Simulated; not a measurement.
# BSiH₂ (quartet): PBE, r2SCAN, PBE0, B3LYP, wB97M-V, B2PLYP over vertical spin and charge gaps, cc-pVDZ

How well do these functionals follow the top wave-function level for BSiH₂ (quartet) over vertical spin and charge gaps?

The runs use an electronic-structure code, Gaussian basis; cc-pVDZ, all electrons in the functionals, frozen cores in the correlation of double hybrids and RPA.

Plan: PBE, r2SCAN, PBE0, B3LYP, wB97M-V, B2PLYP, at charge 0, quartet; charge 0, doublet; charge 0, sextet; charge 1, triplet; charge 1, quintet.

8 further runs of the same task are left out: 3 for a known fault of the program, 5 set aside as unsound or not needed.

### 1 What is computed

The geometry is a PBE0/def2-TZVP stationary point (not a proven minimum).

4 atoms, charge 0, spin multiplicity 4.

Atoms are counted from 1 here; the program's logs count them from 0.

Bond lengths: Si1–B2 1.871 Å, Si1–H3 1.488 Å, Si1–H4 1.488 Å. Angles: B2–Si1–H3 125.4°, B2–Si1–H4 125.4°, H3–Si1–H4 109.2°.

No dispersion term is added; wB97M-V holds VV10 nonlocal correlation. B3LYP takes the VWN-RPA correlation.

The geometry shown and the zero of energy belong to the point charge 0, quartet. The yardstick, RCCSDTQ, and other wave-function levels (R restricted, U unrestricted, valence and pair active spaces) come from earlier runs.

### 2 PBE, charge 0, quartet

The input, in.yaml:

```yaml
crystal:
  periodic: [false, false, false]
  atoms:
    - {symbol: Si, position_ang: [0.000000, 0.000000, 0.451790]}
    - {symbol: B, position_ang: [0.000000, 0.000000, -1.418773]}
    - {symbol: H, position_ang: [0.000000, 1.212692, 1.314369]}
    - {symbol: H, position_ang: [0.000000, -1.212692, 1.314369]}
basis:
  gaussian: {orbitals: cc-pVDZ}
magnetization: {spin_polarized: true, initial_magnetization: 3}
hamiltonian: {xc: {name: PBE}}
output: {orbitals: {seedname: orbitals}}
```

Run with:

```sh
$ dft run in.yaml --threads 1 --pin off --events-out ev --progress --plain --max-ram 4096MiB --backend cpu
```

The log of the run, shortened:

```text
Functional definition: PBE
  name "PBE"
  cite "Perdew, Burke & Ernzerhof, Phys. Rev. Lett. 77, 3865 (1996) doi:10.1103/PhysRevLett.77.3865"
  parent pbe
[...]
508 factors; their error is unknown
[...]
mean field -8575.31837131 eV, -315.1371375862 hartree, gradient 6.1e-5 eV, S^2 3.751670; 0 other end points of the search recorded, 0 dependent functions left out
reference -8575.31840232 eV, -315.1371387256 hartree; 12, 9 occupied and 30, 33 virtual orbitals, 508 factors
Total energy: -8575.31840232 eV, -315.1371387256 hartree
```

Wall time 0.63 s (1 thread of AMD EPYC 7R13, shared host).

From the report: ⟨S²⟩ of the determinant 3.752 (pure quartet: 3.75).

### 3 PBE, charge 0, doublet

in.yaml: that of step 2 with these lines changed.

```diff
@@ -9,3 +9,3 @@
   gaussian: {orbitals: cc-pVDZ}
-magnetization: {spin_polarized: true, initial_magnetization: 3}
+magnetization: {spin_polarized: true, initial_magnetization: 1}
 hamiltonian: {xc: {name: PBE}}
```

Same command.

The log of the run, shortened:

```text
Functional definition: PBE
  name "PBE"
  cite "Perdew, Burke & Ernzerhof, Phys. Rev. Lett. 77, 3865 (1996) doi:10.1103/PhysRevLett.77.3865"
  parent pbe
[...]
508 factors; their error is unknown
[...]
mean field -8575.53442783 eV, -315.1450775169 hartree, gradient 3.4e-6 eV, S^2 0.780182; 17 other end points of the search recorded, 0 dependent functions left out
reference -8575.53445652 eV, -315.1450785711 hartree; 11, 10 occupied and 31, 32 virtual orbitals, 508 factors
Total energy: -8575.53445652 eV, -315.1450785711 hartree
```

Wall time 5.5 s (1 thread of AMD EPYC 7R13, shared host).

From the report: ⟨S²⟩ of the determinant 0.780 (pure doublet: 0.75).

From charge 0, quartet: -5.0 kcal/mol.

### 4 PBE, charge 0, sextet

in.yaml: that of step 3 with these lines changed.

```diff
@@ -9,3 +9,3 @@
   gaussian: {orbitals: cc-pVDZ}
-magnetization: {spin_polarized: true, initial_magnetization: 1}
+magnetization: {spin_polarized: true, initial_magnetization: 5}
 hamiltonian: {xc: {name: PBE}}
```

Same command.

The log of the run, shortened:

```text
Functional definition: PBE
  name "PBE"
  cite "Perdew, Burke & Ernzerhof, Phys. Rev. Lett. 77, 3865 (1996) doi:10.1103/PhysRevLett.77.3865"
  parent pbe
[...]
508 factors; their error is unknown
[...]
mean field -8568.81349373 eV, -314.8980877440 hartree, gradient 1.1e-5 eV, S^2 8.752384; 8 other end points of the search recorded, 0 dependent functions left out
reference -8568.81352513 eV, -314.8980888982 hartree; 13, 8 occupied and 29, 34 virtual orbitals, 508 factors
Total energy: -8568.81352513 eV, -314.8980888982 hartree
```

Wall time 2.3 s (1 thread of AMD EPYC 7R13, shared host).

From the report: ⟨S²⟩ of the determinant 8.752 (pure sextet: 8.75).

From charge 0, quartet: +150.0 kcal/mol.

### 5 PBE, charge 1, triplet

in.yaml: that of step 4 with these lines changed.

```diff
@@ -9,3 +9,4 @@
   gaussian: {orbitals: cc-pVDZ}
-magnetization: {spin_polarized: true, initial_magnetization: 5}
+total_charge: 1
+magnetization: {spin_polarized: true, initial_magnetization: 2}
 hamiltonian: {xc: {name: PBE}}
```

Same command.

The log of the run, shortened:

```text
Functional definition: PBE
  name "PBE"
  cite "Perdew, Burke & Ernzerhof, Phys. Rev. Lett. 77, 3865 (1996) doi:10.1103/PhysRevLett.77.3865"
  parent pbe
[...]
508 factors; their error is unknown
[...]
mean field -8567.49661667 eV, -314.8496934047 hartree, gradient 4.4e-6 eV, S^2 2.003668; 0 other end points of the search recorded, 0 dependent functions left out
reference -8567.49664821 eV, -314.8496945640 hartree; 11, 9 occupied and 31, 33 virtual orbitals, 508 factors
Total energy: -8567.49664821 eV, -314.8496945640 hartree
```

It took 0.67 s on 1 thread of AMD EPYC 7R13, shared host.

From the report: ⟨S²⟩ of the determinant 2.004 (pure triplet: 2.00).

From charge 0, quartet: +180.4 kcal/mol.

### 6 PBE, charge 1, quintet

in.yaml: that of step 5 with these lines changed.

```diff
@@ -10,3 +10,3 @@
 total_charge: 1
-magnetization: {spin_polarized: true, initial_magnetization: 2}
+magnetization: {spin_polarized: true, initial_magnetization: 4}
 hamiltonian: {xc: {name: PBE}}
```

Same command.

The log of the run, shortened:

```text
Functional definition: PBE
  name "PBE"
  cite "Perdew, Burke & Ernzerhof, Phys. Rev. Lett. 77, 3865 (1996) doi:10.1103/PhysRevLett.77.3865"
  parent pbe
[...]
508 factors; their error is unknown
[...]
mean field -8562.89357989 eV, -314.6805349232 hartree, gradient 4.7e-6 eV, S^2 6.007522; 6 other end points of the search recorded, 0 dependent functions left out
reference -8562.89361322 eV, -314.6805361479 hartree; 12, 8 occupied and 30, 34 virtual orbitals, 508 factors
Total energy: -8562.89361322 eV, -314.6805361479 hartree
```

Run time: 2.4 s. Hardware: 1 thread of AMD EPYC 7R13, shared host.

From the report: ⟨S²⟩ of the determinant 6.008 (pure quintet: 6.00).

From charge 0, quartet: +286.5 kcal/mol.

### 7 r2SCAN, charge 0, quartet

in.yaml: that of step 6 with these lines changed.

```diff
@@ -9,5 +9,4 @@
   gaussian: {orbitals: cc-pVDZ}
-total_charge: 1
-magnetization: {spin_polarized: true, initial_magnetization: 4}
-hamiltonian: {xc: {name: PBE}}
-output: {orbitals: {seedname: orbitals}}
+magnetization: {spin_polarized: true, initial_magnetization: 3}
+hamiltonian: {xc: {name: r2SCAN}}
+output: {forces: true}
```

Same command.

The log of the run:

```text
Functional definition: r2SCAN
  name "r2SCAN"
  cite "Furness, Kaplan, Ning, Perdew & Sun, J. Phys. Chem. Lett. 11, 8208 (2020) doi:10.1021/acs.jpclett.0c02405"
  cite "Furness, Kaplan, Ning, Perdew & Sun, J. Phys. Chem. Lett. 11, 9248 (2020) doi:10.1021/acs.jpclett.0c03077"
  parent r2scan
  parameter k0 = 0.174
  parameter k1 = 0.065
  parameter a1 = 4.9479
  exchange = r2scan_x(k0 = k0, k1 = k1, a1 = a1)
  correlation = r2scan_c
508 factors; their error is unknown
mean field evaluation 1: about -8578.9677 eV, gradient 8.1e0 eV
mean field evaluation 2: about -8579.2245 eV, gradient 6.6e0 eV
mean field evaluation 4: about -8579.6501 eV, gradient 6.3e-1 eV
mean field evaluation 8: about -8579.6382 eV, gradient 3.3e-2 eV
mean field -8579.63818971 eV, -315.2958879841 hartree, gradient 6.0e-5 eV, S^2 3.753674; 0 other end points of the search recorded, 0 dependent functions left out
the calculation of the forces begins
reference -8579.63819970 eV, -315.2958883514 hartree; 12, 9 occupied and 30, 33 virtual orbitals, 508 factors
Total energy: -8579.63819970 eV, -315.2958883514 hartree
Atom 0 at     0.000000     0.000000     0.451790 Å, force     0.000000     0.000000     0.172637 eV/Å
Atom 1 at     0.000000     0.000000    -1.418773 Å, force     0.000000     0.000000    -0.471816 eV/Å
Atom 2 at     0.000000     1.212692     1.314369 Å, force    -0.000000     0.199788     0.149589 eV/Å
Atom 3 at     0.000000    -1.212692     1.314369 Å, force    -0.000000    -0.199788     0.149589 eV/Å
Dipole moment:     0.000000    -0.000000     0.282284 e Å
```

Run time: 1.5 s. Hardware: 1 thread of AMD EPYC 7R13, shared host.

From the report: ⟨S²⟩ of the determinant 3.754 (pure quartet: 3.75).

### 8 r2SCAN, charge 0, doublet

in.yaml: that of step 7 with these lines changed.

```diff
@@ -9,3 +9,3 @@
   gaussian: {orbitals: cc-pVDZ}
-magnetization: {spin_polarized: true, initial_magnetization: 3}
+magnetization: {spin_polarized: true, initial_magnetization: 1}
 hamiltonian: {xc: {name: r2SCAN}}
```

Launched as before.

The log of the run:

```text
Functional definition: r2SCAN
  name "r2SCAN"
  cite "Furness, Kaplan, Ning, Perdew & Sun, J. Phys. Chem. Lett. 11, 8208 (2020) doi:10.1021/acs.jpclett.0c02405"
  cite "Furness, Kaplan, Ning, Perdew & Sun, J. Phys. Chem. Lett. 11, 9248 (2020) doi:10.1021/acs.jpclett.0c03077"
  parent r2scan
  parameter k0 = 0.174
  parameter k1 = 0.065
  parameter a1 = 4.9479
  exchange = r2scan_x(k0 = k0, k1 = k1, a1 = a1)
  correlation = r2scan_c
508 factors; their error is unknown
mean field evaluation 1: about -8578.4867 eV, gradient 8.2e0 eV
mean field evaluation 2: about -8574.8530 eV, gradient 2.0e1 eV
mean field evaluation 4: about -8579.4131 eV, gradient 4.7e0 eV
mean field evaluation 8: about -8579.6823 eV, gradient 2.3e-1 eV
mean field evaluation 16: about -8579.6671 eV, gradient 2.2e-5 eV
mean field evaluation 32: about -8578.4867 eV, gradient 8.2e0 eV
mean field evaluation 64: about -8578.9991 eV, gradient 2.1e-4 eV
mean field evaluation 96: about -8579.3203 eV, gradient 9.0e-4 eV
mean field evaluation 128: about -8579.0549 eV, gradient 6.8e-1 eV
mean field evaluation 160: about -8579.5515 eV, gradient 2.9e0 eV
mean field -8579.68088985 eV, -315.2974571855 hartree, gradient 1.5e-5 eV, S^2 1.052405; 23 other end points of the search recorded, 0 dependent functions left out
the calculation of the forces begins
reference -8579.68089933 eV, -315.2974575338 hartree; 11, 10 occupied and 31, 32 virtual orbitals, 508 factors
Total energy: -8579.68089933 eV, -315.2974575338 hartree
Atom 0 at     0.000000     0.000000     0.451790 Å, force    -0.000000    -0.000000     0.266517 eV/Å
Atom 1 at     0.000000     0.000000    -1.418773 Å, force     0.000000     0.000000     0.203546 eV/Å
Atom 2 at     0.000000     1.212692     1.314369 Å, force     0.000001     0.245254    -0.235032 eV/Å
Atom 3 at     0.000000    -1.212692     1.314369 Å, force    -0.000001    -0.245254    -0.235032 eV/Å
Dipole moment:     0.000000    -0.000000     0.084659 e Å
```

It took 16 s on 1 thread of AMD EPYC 7R13, shared host.

From the report: ⟨S²⟩ of the determinant 1.052 (pure doublet: 0.75).

From charge 0, quartet: -1.0 kcal/mol.

### 9 r2SCAN, charge 0, sextet

in.yaml: that of step 8 with these lines changed.

```diff
@@ -9,3 +9,3 @@
   gaussian: {orbitals: cc-pVDZ}
-magnetization: {spin_polarized: true, initial_magnetization: 1}
+magnetization: {spin_polarized: true, initial_magnetization: 5}
 hamiltonian: {xc: {name: r2SCAN}}
```

Launched as before.

The log of the run:

```text
Functional definition: r2SCAN
  name "r2SCAN"
  cite "Furness, Kaplan, Ning, Perdew & Sun, J. Phys. Chem. Lett. 11, 8208 (2020) doi:10.1021/acs.jpclett.0c02405"
  cite "Furness, Kaplan, Ning, Perdew & Sun, J. Phys. Chem. Lett. 11, 9248 (2020) doi:10.1021/acs.jpclett.0c03077"
  parent r2scan
  parameter k0 = 0.174
  parameter k1 = 0.065
  parameter a1 = 4.9479
  exchange = r2scan_x(k0 = k0, k1 = k1, a1 = a1)
  correlation = r2scan_c
508 factors; their error is unknown
mean field evaluation 1: about -8570.6506 eV, gradient 1.5e1 eV
mean field evaluation 2: about -8552.4705 eV, gradient 3.8e1 eV
mean field evaluation 4: about -8572.9944 eV, gradient 5.4e0 eV
mean field evaluation 8: about -8573.2902 eV, gradient 8.1e-2 eV
mean field evaluation 16: about -8573.2903 eV, gradient 5.2e-5 eV
mean field evaluation 32: about -8572.7777 eV, gradient 2.1e-5 eV
mean field -8573.29031363 eV, -315.0626078410 hartree, gradient 5.2e-5 eV, S^2 8.756330; 5 other end points of the search recorded, 0 dependent functions left out
the calculation of the forces begins
reference -8573.29032382 eV, -315.0626082155 hartree; 13, 8 occupied and 29, 34 virtual orbitals, 508 factors
Total energy: -8573.29032382 eV, -315.0626082155 hartree
Atom 0 at     0.000000     0.000000     0.451790 Å, force     0.000000    -0.000000     4.420587 eV/Å
Atom 1 at     0.000000     0.000000    -1.418773 Å, force    -0.000000     0.000000    -3.969254 eV/Å
Atom 2 at     0.000000     1.212692     1.314369 Å, force    -0.000000     0.850954    -0.225666 eV/Å
Atom 3 at     0.000000    -1.212692     1.314369 Å, force    -0.000000    -0.850954    -0.225666 eV/Å
Dipole moment:     0.000000    -0.000000     0.480344 e Å
```

It took 3.8 s on 1 thread of AMD EPYC 7R13, shared host.

From the report: ⟨S²⟩ of the determinant 8.756 (pure sextet: 8.75).

From charge 0, quartet: +146.4 kcal/mol.

### 10 r2SCAN, charge 1, triplet

in.yaml: that of step 9 with these lines changed.

```diff
@@ -9,4 +9,4 @@
   gaussian: {orbitals: cc-pVDZ}
-magnetization: {spin_polarized: true, initial_magnetization: 5}
+total_charge: 1
+magnetization: {spin_polarized: true, initial_magnetization: 2}
 hamiltonian: {xc: {name: r2SCAN}}
-output: {forces: true}
```

Launched as before.

The log of the run, shortened:

```text
Functional definition: r2SCAN
  name "r2SCAN"
  cite "Furness, Kaplan, Ning, Perdew & Sun, J. Phys. Chem. Lett. 11, 8208 (2020) doi:10.1021/acs.jpclett.0c02405"
  cite "Furness, Kaplan, Ning, Perdew & Sun, J. Phys. Chem. Lett. 11, 9248 (2020) doi:10.1021/acs.jpclett.0c03077"
  parent r2scan
[...]
508 factors; their error is unknown
[...]
mean field -8571.69910469 eV, -315.0041319910 hartree, gradient 6.4e-5 eV, S^2 2.005310; 0 other end points of the search recorded, 0 dependent functions left out
reference -8571.69911547 eV, -315.0041323872 hartree; 11, 9 occupied and 31, 33 virtual orbitals, 508 factors
Total energy: -8571.69911547 eV, -315.0041323872 hartree
```

Run time: 1.4 s. Hardware: 1 thread of AMD EPYC 7R13, shared host.

From the report: ⟨S²⟩ of the determinant 2.005 (pure triplet: 2.00).

From charge 0, quartet: +183.1 kcal/mol.

### 11 r2SCAN, charge 1, quintet

in.yaml: that of step 10 with these lines changed.

```diff
@@ -10,3 +10,3 @@
 total_charge: 1
-magnetization: {spin_polarized: true, initial_magnetization: 2}
+magnetization: {spin_polarized: true, initial_magnetization: 4}
 hamiltonian: {xc: {name: r2SCAN}}
```

Same command.

The log of the run, shortened:

```text
Functional definition: r2SCAN
  name "r2SCAN"
  cite "Furness, Kaplan, Ning, Perdew & Sun, J. Phys. Chem. Lett. 11, 8208 (2020) doi:10.1021/acs.jpclett.0c02405"
  cite "Furness, Kaplan, Ning, Perdew & Sun, J. Phys. Chem. Lett. 11, 9248 (2020) doi:10.1021/acs.jpclett.0c03077"
  parent r2scan
[...]
508 factors; their error is unknown
[...]
mean field -8567.12390388 eV, -314.8359964626 hartree, gradient 8.3e-6 eV, S^2 6.017546; 3 other end points of the search recorded, 0 dependent functions left out
reference -8567.12391481 eV, -314.8359968642 hartree; 12, 8 occupied and 30, 34 virtual orbitals, 508 factors
Total energy: -8567.12391481 eV, -314.8359968642 hartree
```

Wall time 2.6 s (1 thread of AMD EPYC 7R13, shared host).

From the report: ⟨S²⟩ of the determinant 6.018 (pure quintet: 6.00).

From charge 0, quartet: +288.6 kcal/mol.

### 12 PBE0, charge 0, quartet

in.yaml: that of step 11 with these lines changed.

```diff
@@ -9,4 +9,4 @@
   gaussian: {orbitals: cc-pVDZ}
-total_charge: 1
-magnetization: {spin_polarized: true, initial_magnetization: 4}
-hamiltonian: {xc: {name: r2SCAN}}
+magnetization: {spin_polarized: true, initial_magnetization: 3}
+hamiltonian: {xc: {name: PBE0}}
+output: {forces: true, orbitals: {seedname: orbitals}}
```

The command is unchanged.

The log of the run:

```text
Functional definition: PBE0
  name "PBE0"
  cite "Adamo & Barone, J. Chem. Phys. 110, 6158 (1999) doi:10.1063/1.478522"
  cite "Perdew, Burke & Ernzerhof, Phys. Rev. Lett. 77, 3865 (1996) doi:10.1103/PhysRevLett.77.3865"
  parent pbe
  parameter a = 0.25
  parameter kappa = 0.804
  parameter beta = 0.06672455060314922
  exchange = (1 - a)*pbe_x(kappa = kappa, mu = beta*pi^2/3) + a*exact_x
  correlation = pbe_c(beta = beta)
402 factors; integrals over basis functions are off by at most 1.3e-3 eV
mean field evaluation 1: about -8575.7791 eV, gradient 6.5e0 eV
mean field evaluation 2: about -8576.1584 eV, gradient 3.4e0 eV
mean field evaluation 4: about -8576.2870 eV, gradient 4.5e-1 eV
mean field evaluation 8: about -8576.3583 eV, gradient 2.8e-2 eV
mean field evaluation 16: about -8576.3583 eV, gradient 3.1e-5 eV
mean field -8576.35830699 eV, -315.1753545175 hartree, gradient 3.1e-5 eV, S^2 3.752015; 0 other end points of the search recorded, 0 dependent functions left out
the calculation of the forces begins
reference -8576.35833025 eV, -315.1753553723 hartree; 12, 9 occupied and 30, 33 virtual orbitals, 402 factors
Total energy: -8576.35833025 eV, -315.1753553723 hartree
Atom 0 at     0.000000     0.000000     0.451790 Å, force     0.000000     0.000000     0.069866 eV/Å
Atom 1 at     0.000000     0.000000    -1.418773 Å, force    -0.000000     0.000000    -0.339363 eV/Å
Atom 2 at     0.000000     1.212692     1.314369 Å, force    -0.000000     0.203521     0.134749 eV/Å
Atom 3 at     0.000000    -1.212692     1.314369 Å, force    -0.000000    -0.203521     0.134749 eV/Å
Dipole moment:     0.000000    -0.000000     0.299280 e Å
```

Run time: 0.94 s. Hardware: 1 thread of AMD EPYC 7R13, shared host.

From the report: ⟨S²⟩ of the determinant 3.752 (pure quartet: 3.75).

### 13 PBE0, charge 0, doublet

in.yaml: that of step 12 with these lines changed.

```diff
@@ -9,3 +9,3 @@
   gaussian: {orbitals: cc-pVDZ}
-magnetization: {spin_polarized: true, initial_magnetization: 3}
+magnetization: {spin_polarized: true, initial_magnetization: 1}
 hamiltonian: {xc: {name: PBE0}}
```

Same command.

The log of the run:

```text
Functional definition: PBE0
  name "PBE0"
  cite "Adamo & Barone, J. Chem. Phys. 110, 6158 (1999) doi:10.1063/1.478522"
  cite "Perdew, Burke & Ernzerhof, Phys. Rev. Lett. 77, 3865 (1996) doi:10.1103/PhysRevLett.77.3865"
  parent pbe
  parameter a = 0.25
  parameter kappa = 0.804
  parameter beta = 0.06672455060314922
  exchange = (1 - a)*pbe_x(kappa = kappa, mu = beta*pi^2/3) + a*exact_x
  correlation = pbe_c(beta = beta)
402 factors; integrals over basis functions are off by at most 1.3e-3 eV
mean field evaluation 1: about -8575.6676 eV, gradient 6.4e0 eV
mean field evaluation 2: about -8575.8415 eV, gradient 4.9e0 eV
mean field evaluation 4: about -8576.0755 eV, gradient 2.1e-1 eV
mean field evaluation 8: about -8576.1271 eV, gradient 2.7e-2 eV
mean field evaluation 16: about -8576.2152 eV, gradient 6.2e-1 eV
mean field evaluation 32: about -8576.3440 eV, gradient 2.0e-5 eV
mean field evaluation 64: about -8576.4540 eV, gradient 5.4e-8 eV
mean field evaluation 96: about -8576.4399 eV, gradient 2.4e-1 eV
mean field -8576.45397388 eV, -315.1788702107 hartree, gradient 4.4e-10 eV, S^2 0.817700; 9 other end points of the search recorded, 0 dependent functions left out
the calculation of the forces begins
reference -8576.45399547 eV, -315.1788710043 hartree; 11, 10 occupied and 31, 32 virtual orbitals, 402 factors
Total energy: -8576.45399547 eV, -315.1788710043 hartree
Atom 0 at     0.000000     0.000000     0.451790 Å, force     0.000000    -0.000000     0.178202 eV/Å
Atom 1 at     0.000000     0.000000    -1.418773 Å, force    -0.000000     0.000000     0.399702 eV/Å
Atom 2 at     0.000000     1.212692     1.314369 Å, force     0.000000     0.261392    -0.288952 eV/Å
Atom 3 at     0.000000    -1.212692     1.314369 Å, force    -0.000000    -0.261392    -0.288952 eV/Å
Dipole moment:     0.000000    -0.000000     0.063177 e Å
```

It took 9.5 s on 1 thread of AMD EPYC 7R13, shared host.

From the report: ⟨S²⟩ of the determinant 0.818 (pure doublet: 0.75).

From charge 0, quartet: -2.2 kcal/mol.

### 14 PBE0, charge 0, sextet

in.yaml: that of step 13 with these lines changed.

```diff
@@ -9,3 +9,3 @@
   gaussian: {orbitals: cc-pVDZ}
-magnetization: {spin_polarized: true, initial_magnetization: 1}
+magnetization: {spin_polarized: true, initial_magnetization: 5}
 hamiltonian: {xc: {name: PBE0}}
```

The command is unchanged.

The log of the run:

```text
Functional definition: PBE0
  name "PBE0"
  cite "Adamo & Barone, J. Chem. Phys. 110, 6158 (1999) doi:10.1063/1.478522"
  cite "Perdew, Burke & Ernzerhof, Phys. Rev. Lett. 77, 3865 (1996) doi:10.1103/PhysRevLett.77.3865"
  parent pbe
  parameter a = 0.25
  parameter kappa = 0.804
  parameter beta = 0.06672455060314922
  exchange = (1 - a)*pbe_x(kappa = kappa, mu = beta*pi^2/3) + a*exact_x
  correlation = pbe_c(beta = beta)
402 factors; integrals over basis functions are off by at most 1.3e-3 eV
mean field evaluation 1: about -8567.4631 eV, gradient 1.4e1 eV
mean field evaluation 2: about -8563.1622 eV, gradient 2.4e1 eV
mean field evaluation 4: about -8569.2292 eV, gradient 2.1e0 eV
mean field evaluation 8: about -8569.3656 eV, gradient 1.1e-1 eV
mean field evaluation 16: about -8569.3658 eV, gradient 7.7e-5 eV
mean field evaluation 32: about -8569.7857 eV, gradient 2.0e-5 eV
mean field -8569.78568183 eV, -314.9338149981 hartree, gradient 1.4e-5 eV, S^2 8.753688; 3 other end points of the search recorded, 0 dependent functions left out
the calculation of the forces begins
reference -8569.78570537 eV, -314.9338158629 hartree; 13, 8 occupied and 29, 34 virtual orbitals, 402 factors
Total energy: -8569.78570537 eV, -314.9338158629 hartree
Atom 0 at     0.000000     0.000000     0.451790 Å, force     0.000000    -0.000000     4.383962 eV/Å
Atom 1 at     0.000000     0.000000    -1.418773 Å, force    -0.000000     0.000000    -3.915840 eV/Å
Atom 2 at     0.000000     1.212692     1.314369 Å, force     0.000000     0.847425    -0.234061 eV/Å
Atom 3 at     0.000000    -1.212692     1.314369 Å, force     0.000000    -0.847425    -0.234061 eV/Å
Dipole moment:     0.000000    -0.000000     0.490609 e Å
```

Run time: 2 s. Hardware: 1 thread of AMD EPYC 7R13, shared host.

From the report: ⟨S²⟩ of the determinant 8.754 (pure sextet: 8.75).

From charge 0, quartet: +151.6 kcal/mol.

(Part 1 of 3 ends here.)
